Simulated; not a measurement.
Mg2Si (fluorite or antifluorite type, Fm-3m), PBE (plane waves, PAW), all energies at zero smearing, with the estimated change up to a 700 eV cutoff added, with one set of potentials and settings (totals compare only within such a set). Cell of 3 atoms (2 Mg, 1 Si): -4483.891 eV.

```json
[
 {"element": "Mg", "reference phase": "P6_3/mmc, 2 atoms in the cell", "E (eV/atom)": "-1923.8026"},
 {"element": "Si", "reference phase": "Fd-3m, 2 atoms in the cell", "E (eV/atom)": "-635.8096"}
]
```

Formation energy per atom, worked out: (-4483.891 − 2×(-1923.8026) − 1×(-635.8096))/3 = -0.159 eV/atom (-15 kJ per mol of atoms), at 0 K, without zero-point energy or fitted corrections.

Measured, for comparison: ΔH_f (eV/atom) -0.27 [room temperature; 298 K; as given in Amanda Wang, Ryan Kingsbury, Matthew McDermott et al., Scientific Reports (2021), doi:10.1038/s41598-021-94550-5] against -0.16. The calculation is for a static lattice.

Symmetry was held in the PBE relaxation. The references are the lowest solids computed at this level, not always the standard phases.

Potentials: the later of the program's two PAW sets.
